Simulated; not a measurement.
# SiCl (doublet): r2SCAN, PBE0 over a scan of the distance Si1–Cl2, 6-31G, part 2 of 2

Gaussian basis; 6-31G, all electrons in the functionals. The steps go on from the part before.

## Step 15: PBE0, 2.067 Å

in.yaml reads:

```yaml
crystal:
  periodic: [false, false, false]
  atoms:
    - {symbol: Si, position_ang: [0.000000, 0.000000, 0.000000]}
    - {symbol: Cl, position_ang: [0.000000, 0.000000, 2.067100]}
basis:
  gaussian: {orbitals: 6-31G}
magnetization: {spin_polarized: true, initial_magnetization: 1}
hamiltonian: {xc: {name: PBE0}}
output: {forces: true, orbitals: {seedname: orbitals}}
```

Launch:

```bash
$ dft run in.yaml --threads 1 --pin off --events-out ev --progress --plain --max-ram 2393MiB
```

The program printed, cut to the lines that bear on the results:

```text
Functional definition: PBE0
  name "PBE0"
  cite "Adamo & Barone, J. Chem. Phys. 110, 6158 (1999) doi:10.1063/1.478522"
  cite "Perdew, Burke & Ernzerhof, Phys. Rev. Lett. 77, 3865 (1996) doi:10.1103/PhysRevLett.77.3865"
  parent pbe
[...]
280 factors; integrals over basis functions are off by at most 1.1e-4 eV
[...]
mean field -20389.89070408 eV, -749.3146626105 hartree, gradient 1.9e-5 eV, S^2 0.751509; 0 other end points of the search recorded, 0 dependent functions left out
[...]
reference -20389.89072288 eV, -749.3146633016 hartree; 16, 15 occupied and 10, 11 virtual orbitals, 280 factors
Total energy: -20389.89072288 eV, -749.3146633016 hartree
Atom 0 at     0.000000     0.000000     0.000000 Å, force    -0.000000     0.000000    -2.520018 eV/Å
Atom 1 at     0.000000     0.000000     2.067100 Å, force     0.000000    -0.000000     2.520018 eV/Å
Dipole moment:     0.000000    -0.000000    -0.312195 e Å
```

It took 0.36 s on 1 thread of AMD EPYC 9R45, shared host.

From the report: ⟨S²⟩ of the determinant 0.752 (pure doublet: 0.75).

The fields below are evaluated on a grid from the run's orbitals.

Frontier orbitals at PBE0/6-31G (alpha spin), with the share of their density that lies nearest to each atom:

```csv
orbital,energy (eV),lies on
HOMO,-5.41,Si1 86 %; Cl2 14 %
LUMO,-3.39,Si1 88 %; Cl2 12 %
```

ELF in a plane through or near 2 of the atoms.

Ten even steps from ' ' (0.00) to '@' (0.98):
```
            ::--==++==::                                
        ..--**##%%%%##++..                              
      ..--**%%@@@@@@%%**::        ..::::....            
    ..::**%%@@@@@@@@@@%%--      ::========::..          
    ::--##%%@@@@@@@@@@%%==..  ..--++****++--::          
    ::==##@@@@@@@@@@@@@@++....--**##%%####++--..        
    --++%%@@@@@@@@@@%%%%**::--++%%%%@@%%%%**==::        
    --++%%@@@@%%==::..::++==++##%%%%%%@@%%##++--..      
  ..--++%%@@%%==..--++..::++##%%==::::==%%%%**--..      
  ..--++%%@@##::**##%%++  **####::%%==::##%%**--..      
  ..--++%%@@##::**####**  **####::%%==::##%%**--..      
  ..--++%%@@%%==::==**::..++##%%--..::--%%%%**--..      
    --++%%@@@@%%==--::--====++##%%##%%%%%%##++--..      
    --++%%@@@@@@@@@@%%%%**::--++%%%%%%%%%%**==::        
    ::==##@@@@@@@@@@@@@@++....--**##%%####++--..        
    ::--##%%@@@@@@@@@@%%==..  ..--++****++--::          
    ..::**%%@@@@@@@@@@%%--      ::--======::..          
      ..--##%%@@@@@@%%**::        ..::::....            
        ..--**%%%%%%##++..                              
            ::--++++==::                                
```
The map spans 7.3 Å across and 5.2 Å up, centred on the molecule. Atoms in the plane (x, y in Å): Si1 (-1.0, 0.0), Cl2 (1.0, 0.0).

On the surface of density 0.002 e/bohr³ the electrostatic potential runs from -0.66 V near Cl2 to 2.33 V near Si1.

The spin density lies nearest to Si1 91 %; Cl2 9 %.

## Step 16: PBE0, 2.287 Å

Changes to in.yaml since step 15:

```diff
@@ -4,3 +4,3 @@
     - {symbol: Si, position_ang: [0.000000, 0.000000, 0.000000]}
-    - {symbol: Cl, position_ang: [0.000000, 0.000000, 2.067100]}
+    - {symbol: Cl, position_ang: [0.000000, 0.000000, 2.287000]}
 basis:
```

Launched as before.

The program printed, cut to the lines that bear on the results:

```text
Functional definition: PBE0
  name "PBE0"
  cite "Adamo & Barone, J. Chem. Phys. 110, 6158 (1999) doi:10.1063/1.478522"
  cite "Perdew, Burke & Ernzerhof, Phys. Rev. Lett. 77, 3865 (1996) doi:10.1103/PhysRevLett.77.3865"
  parent pbe
[...]
280 factors; integrals over basis functions are off by at most 1.2e-4 eV
[...]
mean field -20390.03773294 eV, -749.3200658217 hartree, gradient 2.5e-5 eV, S^2 0.751815; 0 other end points of the search recorded, 0 dependent functions left out
[...]
reference -20390.03775223 eV, -749.3200665305 hartree; 16, 15 occupied and 10, 11 virtual orbitals, 280 factors
Total energy: -20390.03775223 eV, -749.3200665305 hartree
Atom 0 at     0.000000     0.000000     0.000000 Å, force    -0.000000    -0.000000     0.717281 eV/Å
Atom 1 at     0.000000     0.000000     2.287000 Å, force     0.000000     0.000000    -0.717281 eV/Å
Dipole moment:    -0.000000    -0.000000    -0.578889 e Å
```

Run time: 0.36 s. Hardware: 1 thread of AMD EPYC 9R45, shared host.

From the report: ⟨S²⟩ of the determinant 0.752 (pure doublet: 0.75).

From 2.067 Å: -14.2 kJ/mol.

## Step 17: PBE0, 2.510 Å

in.yaml reads:

```yaml
crystal:
  periodic: [false, false, false]
  atoms:
    - {symbol: Si, position_ang: [0.000000, 0.000000, 0.000000]}
    - {symbol: Cl, position_ang: [0.000000, 0.000000, 2.510000]}
basis:
  gaussian: {orbitals: 6-31G}
magnetization: {spin_polarized: true, initial_magnetization: 1}
hamiltonian: {xc: {name: PBE0}}
output: {orbitals: {seedname: orbitals}}
```

Launched as before.

The program printed:

```text
Functional definition: PBE0
  name "PBE0"
  cite "Adamo & Barone, J. Chem. Phys. 110, 6158 (1999) doi:10.1063/1.478522"
  cite "Perdew, Burke & Ernzerhof, Phys. Rev. Lett. 77, 3865 (1996) doi:10.1103/PhysRevLett.77.3865"
  parent pbe
  parameter a = 0.25
  parameter kappa = 0.804
  parameter beta = 0.06672455060314922
  exchange = (1 - a)*pbe_x(kappa = kappa, mu = beta*pi^2/3) + a*exact_x
  correlation = pbe_c(beta = beta)
280 factors; integrals over basis functions are off by at most 1.2e-4 eV
mean field evaluation 1: about -20388.4697 eV, gradient 1.2e1 eV
mean field evaluation 2: about -20374.3151 eV, gradient 4.7e1 eV
mean field evaluation 4: about -20389.7043 eV, gradient 6.2e-1 eV
mean field evaluation 8: about -20389.7099 eV, gradient 6.9e-3 eV
mean field -20389.70986660 eV, -749.3080169558 hartree, gradient 2.3e-5 eV, S^2 0.752752; 0 other end points of the search recorded, 0 dependent functions left out
reference -20389.70988617 eV, -749.3080176751 hartree; 16, 15 occupied and 10, 11 virtual orbitals, 280 factors
Total energy: -20389.70988617 eV, -749.3080176751 hartree
```

It took 0.27 s on 1 thread of AMD EPYC 9R45, shared host.

From the report: ⟨S²⟩ of the determinant 0.753 (pure doublet: 0.75).

From 2.067 Å: +17.4 kJ/mol.

## Step 18: PBE0, 2.803 Å

in.yaml reads:

```yaml
crystal:
  periodic: [false, false, false]
  atoms:
    - {symbol: Si, position_ang: [0.000000, 0.000000, 0.000000]}
    - {symbol: Cl, position_ang: [0.000000, 0.000000, 2.803000]}
basis:
  gaussian: {orbitals: 6-31G}
magnetization: {spin_polarized: true, initial_magnetization: 1}
hamiltonian: {xc: {name: PBE0}}
output: {forces: true, orbitals: {seedname: orbitals}}
```

The command is unchanged.

The program printed, cut to the lines that bear on the results:

```text
Functional definition: PBE0
  name "PBE0"
  cite "Adamo & Barone, J. Chem. Phys. 110, 6158 (1999) doi:10.1063/1.478522"
  cite "Perdew, Burke & Ernzerhof, Phys. Rev. Lett. 77, 3865 (1996) doi:10.1103/PhysRevLett.77.3865"
  parent pbe
[...]
280 factors; integrals over basis functions are off by at most 1.4e-4 eV
[...]
mean field -20389.04441197 eV, -749.2835619493 hartree, gradient 2.6e-5 eV, S^2 0.757307; 0 other end points of the search recorded, 0 dependent functions left out
[...]
reference -20389.04443201 eV, -749.2835626856 hartree; 16, 15 occupied and 10, 11 virtual orbitals, 280 factors
Total energy: -20389.04443201 eV, -749.2835626856 hartree
Atom 0 at     0.000000     0.000000     0.000000 Å, force    -0.000000     0.000000     2.384847 eV/Å
Atom 1 at     0.000000     0.000000     2.803000 Å, force     0.000000    -0.000000    -2.384847 eV/Å
Dipole moment:    -0.000000    -0.000000    -1.109557 e Å
```

Run time: 0.39 s. Hardware: 1 thread of AMD EPYC 9R45, shared host.

From the report: ⟨S²⟩ of the determinant 0.757 (pure doublet: 0.75).

From 2.067 Å: +81.7 kJ/mol.

Orbitals, density, ELF and potential are computed afterwards from the orbital file.

Frontier orbitals at PBE0/6-31G (alpha spin), with the share of their density that lies nearest to each atom:

```csv
orbital,energy (eV),lies on
HOMO,-6.60,Si1 84 %; Cl2 16 %
LUMO,-4.51,Si1 92 %; Cl2 8 %
```

ELF in a plane through or near 2 of the atoms.

Values, 10 rows by 14 columns:
```
0.00 0.00 0.02 0.15 0.30 0.25 0.05 0.00 0.00 0.01 0.00 0.00 0.00 0.00
0.00 0.03 0.36 0.78 0.89 0.81 0.26 0.02 0.10 0.23 0.20 0.07 0.00 0.00
0.00 0.13 0.67 0.93 0.97 0.94 0.48 0.07 0.40 0.60 0.53 0.27 0.05 0.00
0.01 0.28 0.81 0.96 0.94 0.92 0.72 0.28 0.78 0.88 0.83 0.55 0.17 0.01
0.02 0.32 0.81 0.78 0.30 0.28 0.57 0.57 0.72 0.20 0.73 0.69 0.25 0.02
0.02 0.32 0.80 0.57 0.74 0.68 0.42 0.64 0.55 0.85 0.54 0.71 0.27 0.03
0.01 0.31 0.82 0.93 0.35 0.34 0.71 0.44 0.83 0.76 0.87 0.64 0.22 0.02
0.00 0.22 0.77 0.96 0.98 0.97 0.62 0.15 0.63 0.79 0.72 0.42 0.10 0.00
0.00 0.09 0.59 0.90 0.95 0.91 0.40 0.05 0.28 0.48 0.42 0.19 0.03 0.00
0.00 0.01 0.12 0.50 0.71 0.61 0.14 0.01 0.02 0.06 0.05 0.01 0.00 0.00
```
The map spans 8.0 Å across and 5.2 Å up, centred on the molecule. Atoms in the plane (x, y in Å): Si1 (-1.4, 0.0), Cl2 (1.4, 0.0).

On the surface of density 0.002 e/bohr³ the electrostatic potential runs from -1.49 V near Cl2 to 3.11 V near Si1.

The spin density lies nearest to Si1 92 %; Cl2 8 % (both signs).

## Step 19: PBE0, 3.338 Å

in.yaml reads:

```yaml
crystal:
  periodic: [false, false, false]
  atoms:
    - {symbol: Si, position_ang: [0.000000, 0.000000, 0.000000]}
    - {symbol: Cl, position_ang: [0.000000, 0.000000, 3.338000]}
basis:
  gaussian: {orbitals: 6-31G}
magnetization: {spin_polarized: true, initial_magnetization: 1}
hamiltonian: {xc: {name: PBE0}}
output: {orbitals: {seedname: orbitals}}
```

Same command.

The program printed, cut to the lines that bear on the results:

```text
Functional definition: PBE0
  name "PBE0"
  cite "Adamo & Barone, J. Chem. Phys. 110, 6158 (1999) doi:10.1063/1.478522"
  cite "Perdew, Burke & Ernzerhof, Phys. Rev. Lett. 77, 3865 (1996) doi:10.1103/PhysRevLett.77.3865"
  parent pbe
[...]
280 factors; integrals over basis functions are off by at most 1.6e-4 eV
[...]
mean field -20387.89287170 eV, -749.2412436247 hartree, gradient 1.0e-5 eV, S^2 0.909920; 5 other end points of the search recorded, 0 dependent functions left out
reference -20387.89289329 eV, -749.2412444184 hartree; 16, 15 occupied and 10, 11 virtual orbitals, 280 factors
Total energy: -20387.89289329 eV, -749.2412444184 hartree
```

Run time: 0.45 s. Hardware: 1 thread of AMD EPYC 9R45, shared host.

From the report: ⟨S²⟩ of the determinant 0.910 (pure doublet: 0.75).

From 2.067 Å: +192.8 kJ/mol.

## Step 20: PBE0, 3.776 Å

Changes to in.yaml since step 19:

```diff
@@ -4,3 +4,3 @@
     - {symbol: Si, position_ang: [0.000000, 0.000000, 0.000000]}
-    - {symbol: Cl, position_ang: [0.000000, 0.000000, 3.338000]}
+    - {symbol: Cl, position_ang: [0.000000, 0.000000, 3.776000]}
 basis:
```

The command is unchanged.

The program printed, cut to the lines that bear on the results:

```text
Functional definition: PBE0
  name "PBE0"
  cite "Adamo & Barone, J. Chem. Phys. 110, 6158 (1999) doi:10.1063/1.478522"
  cite "Perdew, Burke & Ernzerhof, Phys. Rev. Lett. 77, 3865 (1996) doi:10.1103/PhysRevLett.77.3865"
  parent pbe
[...]
280 factors; integrals over basis functions are off by at most 1.9e-4 eV
[...]
mean field -20387.33516202 eV, -749.2207481720 hartree, gradient 4.1e-6 eV, S^2 1.217374; 8 other end points of the search recorded, 0 dependent functions left out
reference -20387.33518436 eV, -749.2207489931 hartree; 16, 15 occupied and 10, 11 virtual orbitals, 280 factors
Total energy: -20387.33518436 eV, -749.2207489931 hartree
```

It took 1 s on 1 thread of AMD EPYC 9R45, shared host.

From the report: ⟨S²⟩ of the determinant 1.217 (pure doublet: 0.75).

From 2.067 Å: +246.6 kJ/mol.

Orbitals, density, ELF and potential are computed afterwards from the orbital file.

Frontier orbitals at PBE0/6-31G (alpha spin), with the share of their density that lies nearest to each atom:

```csv
orbital,energy (eV),lies on
HOMO-1,-7.02,Si1 86 %; Cl2 14 %
HOMO,-6.96,Si1 56 %; Cl2 44 %
LUMO,-4.85,Si1 99 %
```

ELF in a plane through or near 2 of the atoms.

Values, 10 rows by 14 columns:
```
0.00 0.00 0.04 0.18 0.23 0.12 0.02 0.00 0.00 0.01 0.01 0.00 0.00 0.00
0.00 0.07 0.42 0.77 0.82 0.64 0.18 0.00 0.04 0.24 0.27 0.11 0.01 0.00
0.00 0.27 0.72 0.93 0.95 0.86 0.35 0.02 0.19 0.59 0.62 0.34 0.07 0.00
0.03 0.51 0.87 0.96 0.90 0.94 0.58 0.09 0.51 0.87 0.88 0.62 0.21 0.01
0.06 0.59 0.89 0.18 0.53 0.53 0.70 0.19 0.66 0.34 0.29 0.71 0.28 0.02
0.07 0.60 0.88 0.22 0.77 0.37 0.72 0.22 0.66 0.19 0.50 0.71 0.29 0.02
0.05 0.57 0.89 0.65 0.28 0.84 0.66 0.14 0.61 0.84 0.81 0.69 0.25 0.01
0.01 0.41 0.82 0.96 0.97 0.92 0.47 0.05 0.35 0.77 0.79 0.50 0.14 0.00
0.00 0.19 0.65 0.90 0.92 0.81 0.29 0.01 0.12 0.48 0.51 0.26 0.05 0.00
0.00 0.01 0.16 0.51 0.59 0.37 0.07 0.00 0.01 0.06 0.08 0.02 0.00 0.00
```
The map spans 9.0 Å across and 5.2 Å up, centred on the molecule. Atoms in the plane (x, y in Å): Si1 (-1.9, 0.0), Cl2 (1.9, 0.0).

On the surface of density 0.002 e/bohr³ the electrostatic potential runs from -1.60 V near Cl2 to 3.59 V near Si1.

The spin density lies nearest to Si1 72 %; Cl2 28 % (beta excess).

## Step 21: PBE0, 4.593 Å

Changes to in.yaml since step 20:

```diff
@@ -4,3 +4,3 @@
     - {symbol: Si, position_ang: [0.000000, 0.000000, 0.000000]}
-    - {symbol: Cl, position_ang: [0.000000, 0.000000, 3.776000]}
+    - {symbol: Cl, position_ang: [0.000000, 0.000000, 4.593000]}
 basis:
```

Launched as before.

The program printed, cut to the lines that bear on the results:

```text
Functional definition: PBE0
  name "PBE0"
  cite "Adamo & Barone, J. Chem. Phys. 110, 6158 (1999) doi:10.1063/1.478522"
  cite "Perdew, Burke & Ernzerhof, Phys. Rev. Lett. 77, 3865 (1996) doi:10.1103/PhysRevLett.77.3865"
  parent pbe
[...]
280 factors; integrals over basis functions are off by at most 4.4e-4 eV
[...]
mean field -20386.87887162 eV, -749.2039798092 hartree, gradient 4.4e-6 eV, S^2 1.449950; 13 other end points of the search recorded, 0 dependent functions left out
reference -20386.87889535 eV, -749.2039806813 hartree; 16, 15 occupied and 10, 11 virtual orbitals, 280 factors
Total energy: -20386.87889535 eV, -749.2039806813 hartree
```

Wall time 1.8 s (1 thread of AMD EPYC 9R45, shared host).

From the report: ⟨S²⟩ of the determinant 1.450 (pure doublet: 0.75). The determinant of PBE0 (⟨S²⟩ 1.45) is far from a pure spin state, so its energy mixes those of several spin states; that is harmless only where they are near-degenerate.

From 2.067 Å: +290.6 kJ/mol.

## Step 22: PBE0, 5.675 Å

Changes to in.yaml since step 21:

```diff
@@ -4,3 +4,3 @@
     - {symbol: Si, position_ang: [0.000000, 0.000000, 0.000000]}
-    - {symbol: Cl, position_ang: [0.000000, 0.000000, 4.593000]}
+    - {symbol: Cl, position_ang: [0.000000, 0.000000, 5.675000]}
 basis:
```

The command is unchanged.

The program printed, cut to the lines that bear on the results:

```text
Functional definition: PBE0
  name "PBE0"
  cite "Adamo & Barone, J. Chem. Phys. 110, 6158 (1999) doi:10.1063/1.478522"
  cite "Perdew, Burke & Ernzerhof, Phys. Rev. Lett. 77, 3865 (1996) doi:10.1103/PhysRevLett.77.3865"
  parent pbe
[...]
280 factors; integrals over basis functions are off by at most 2.5e-4 eV
[...]
mean field -20386.68636485 eV, -749.1969053157 hartree, gradient 1.5e-6 eV, S^2 1.549508; 29 other end points of the search recorded, 0 dependent functions left out
reference -20386.68639089 eV, -749.1969062728 hartree; 16, 15 occupied and 10, 11 virtual orbitals, 280 factors
Total energy: -20386.68639089 eV, -749.1969062728 hartree
```

It took 6 s on 1 thread of AMD EPYC 9R45, shared host.

From the report: ⟨S²⟩ of the determinant 1.550 (pure doublet: 0.75). The determinant of PBE0 (⟨S²⟩ 1.55) is far from a pure spin state, so its energy mixes those of several spin states; that is harmless only where they are near-degenerate.

From 2.067 Å: +309.2 kJ/mol.

## Step 23: PBE0, 7.038 Å

Changes to in.yaml since step 22:

```diff
@@ -4,3 +4,3 @@
     - {symbol: Si, position_ang: [0.000000, 0.000000, 0.000000]}
-    - {symbol: Cl, position_ang: [0.000000, 0.000000, 5.675000]}
+    - {symbol: Cl, position_ang: [0.000000, 0.000000, 7.038000]}
 basis:
```

The command is unchanged.

The program printed, cut to the lines that bear on the results:

```text
Functional definition: PBE0
  name "PBE0"
  cite "Adamo & Barone, J. Chem. Phys. 110, 6158 (1999) doi:10.1063/1.478522"
  cite "Perdew, Burke & Ernzerhof, Phys. Rev. Lett. 77, 3865 (1996) doi:10.1103/PhysRevLett.77.3865"
  parent pbe
[...]
280 factors; integrals over basis functions are off by at most 2.3e-4 eV
[...]
mean field -20386.62553359 eV, -749.1946698084 hartree, gradient 5.8e-6 eV, S^2 1.588859; 13 other end points of the search recorded, 0 dependent functions left out
reference -20386.62556116 eV, -749.1946708215 hartree; 16, 15 occupied and 10, 11 virtual orbitals, 280 factors
Total energy: -20386.62556116 eV, -749.1946708215 hartree
```

It took 4.5 s on 1 thread of AMD EPYC 9R45, shared host.

From the report: ⟨S²⟩ of the determinant 1.589 (pure doublet: 0.75). The determinant of PBE0 (⟨S²⟩ 1.59) is far from a pure spin state, so its energy mixes those of several spin states; that is harmless only where they are near-degenerate.

From 2.067 Å: +315.0 kJ/mol.

## Step 24: The comparison

The yardstick is full CI for this spin, exact in this basis with these frozen cores. It comes from earlier runs at the same points. Energies in kJ/mol, counted from 2.067 Å; blanks weren't run or aren't comparable.

```csv
level,1.621 Å,1.856 Å,2.067 Å,2.287 Å,2.510 Å,2.803 Å,3.338 Å,3.776 Å,4.593 Å,5.675 Å,7.038 Å
FCI,551.9,129.6,0.0,-27.2,-6.5,46.6,148.0,209.0,254.4,261.3,262.0
r2SCAN,518.0,115.8,0.0,-15.9,14.0,75.8,182.9,239.0,283.6,301.0,305.8
PBE0,514.2,114.3,0.0,-14.2,17.4,81.7,192.8,246.6,290.6,309.2,315.0
```

Largest miss and mean time a point (FCI took 2.9 min a point; shared hosts):

```csv
level,largest miss (kJ/mol),where,time a point
r2SCAN,+43.8,7.038 Å,4.9 s
PBE0,+53.0,7.038 Å,1.4 s
```

## Step 25: Outcome

The summary covers parts 1 to 2.

| quantity | value |
| --- | --- |
| span of the FCI curve | 579.1 kJ/mol |
| largest miss, r2SCAN | +43.8 kJ/mol (7.038 Å) |
| largest miss, PBE0 | +53.0 kJ/mol (7.038 Å) |

Of the functionals, r2SCAN keep the smallest largest miss at the points compared (at most 43.8 kJ/mol) and PBE0 strays most (53.0 kJ/mol, at 7.038 Å). r2SCAN, PBE0 clearly break the spin symmetry at some points (⟨S²⟩ up to 0.84 above the pure value), so energy there is bought with a mixed spin. Functionals and the yardstick converge differently with the basis, so part of each miss in 6-31G is the basis.
